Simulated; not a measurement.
Reaction: C2H6S (SMILES CCS) → C2H5 (SMILES C[CH2], doublet) + HS (SMILES [SH], doublet) (the C-S bond breaks)
Each species at its own B3LYP-D3(BJ)/def2-TZVP minimum, one conformer. C2H6S is in its anti form (C-C-S-H in one plane); the gauche form lies slightly lower, which would raise the calculated values by a few tenths of a kcal/mol.

Quantity: bond dissociation energy (enthalpy at 298 K, B3LYP-D3(BJ) rigid-rotor harmonic-oscillator terms), in kcal/mol. Radicals and triplets start from unrestricted determinants; spin-orbit coupling is neglected. CBS(X,Y): correlation extrapolated as X^-3, Hartree-Fock from the larger set. A bracket is a step between two methods taken in the basis named. The functionals are non-relativistic, so their misses hold any scalar relativity. '+ core + X2C': CCSD(T) terms for core correlation (cc-pwCVTZ, 1s frozen past Ne) and scalar relativity (cc-pVTZ-DK).

From measured enthalpies of formation at 298 K: 74.2 kcal/mol (G2/97 table in ASE (Curtiss et al.)). The calculations leave out spin-orbit terms.

Q: How far off this value is PBE/def2-TZVPD, in which direction, and which of these levels come nearer: B3LYP/def2-TZVPD, wB97M-V/def2-TZVPD, CCSD(T)/CBS(cc-pV(T+d)Z,cc-pV(Q+d)Z) + core + X2C?

A: PBE gives 72.7 kcal/mol, 1.5 kcal/mol below it. Errors of the others: B3LYP/def2-TZVPD -7.8; wB97M-V/def2-TZVPD 0.1; CCSD(T)/CBS(cc-pV(T+d)Z,cc-pV(Q+d)Z) + core + X2C 0.3; CCSD(T)/CBS(cc-pV(T+d)Z,cc-pV(Q+d)Z) + [CCSDT(Q) - CCSD(T)]/cc-pV(D+d)Z + core + X2C 0.4 kcal/mol. Nearer than PBE: wB97M-V/def2-TZVPD, CCSD(T)/CBS(cc-pV(T+d)Z,cc-pV(Q+d)Z) + core + X2C, CCSD(T)/CBS(cc-pV(T+d)Z,cc-pV(Q+d)Z) + [CCSDT(Q) - CCSD(T)]/cc-pV(D+d)Z + core + X2C.
